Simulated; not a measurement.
Species: CH$_{2}$O$_{2}$, charge 0, singlet. CH2O2 (SMILES O=CO).
B3LYP-D3(BJ)/def2-TZVP minimum from the program:
```
C
O 1 1.1967
O 1 1.3439 2 125.18
H 3 0.9719 1 107.71 2 0.00
H 1 1.0974 2 125.25 3 -180.00
```

Quantity: enthalpy of formation at 298 K (by atomisation, with harmonic B3LYP-D3(BJ) thermal terms and the atoms' measured values of the G2/97 table; no spin-orbit terms), in kJ/mol. UHF or UKS for unpaired electrons; spin-orbit terms are left out. CBS(X,Y): correlation extrapolated as X^-3, Hartree-Fock from the larger set (Q,5: extrapolated as (X+1)exp(-9√X)). A bracket is a step between two methods taken in the basis named. Functionals run without relativity, which enters their misses. '+ core + X2C': CCSD(T) terms for core correlation (cc-pwCVTZ) and scalar relativity (cc-pVTZ-DK). For partners of very few electrons the exact lower level stands in for a higher one.

Measured: -90.5 kcal/mol, -378.7 kJ/mol (G2/97 table in ASE (Curtiss et al.)); atomic spin-orbit terms, which the calculations lack, would raise the computed values.

Q: How far off this value is PBE/def2-TZVPD, in which direction, and which of these levels come nearer: r2SCAN/def2-TZVPD, B3LYP/def2-TZVPD, PBE0/def2-TZVPD, wB97M-V/def2-TZVPD, CCSD(T)/CBS(cc-pVQZ,cc-pV5Z) + core + X2C?

A: PBE gives -462.9 kJ/mol, 84.2 kJ/mol below it. Errors of the others: r2SCAN/def2-TZVPD -5.5; B3LYP/def2-TZVPD 15.5; PBE0/def2-TZVPD 7.4; wB97M-V/def2-TZVPD -1.8; CCSD(T)/CBS(cc-pVQZ,cc-pV5Z) + core + X2C -1.5; CCSD(T)/CBS(cc-pVQZ,cc-pV5Z) + [CCSDT(Q) - CCSD(T)]/cc-pVDZ + core + X2C -5.3 kJ/mol. Nearer than PBE: r2SCAN/def2-TZVPD, B3LYP/def2-TZVPD, PBE0/def2-TZVPD, wB97M-V/def2-TZVPD, CCSD(T)/CBS(cc-pVQZ,cc-pV5Z) + core + X2C, CCSD(T)/CBS(cc-pVQZ,cc-pV5Z) + [CCSDT(Q) - CCSD(T)]/cc-pVDZ + core + X2C.
